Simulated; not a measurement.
Results of r²SCANh (plane waves, PAW) for zinc-blende AlP.

Total energies, extrapolated to zero smearing (they compare only within this program, potentials and cutoff; free atoms with spin allowed, lowest state found):

| system | energy (eV/atom) |
|---|---|
| zinc-blende AlP, relaxed | -650.4637 |
| free Al atom | -536.7702 |
| free P atom | -755.7437 |

Work out the cohesive energy per atom.

E_coh = [1 × (-536.7702) + 1 × (-755.7437)]/2 − (-650.4637) = 4.21 eV/atom. The reference value is 4.32 eV/atom (measured, static lattice: zero-point vibration energy added, our sources range from 4.20 to 4.32; as tabulated in Mejia-Rodriguez and Trickey (2018), arXiv:1807.09216), a difference of -0.11 eV/atom.

The PAW data were made under PBE.

The program is a code for electronic structure.
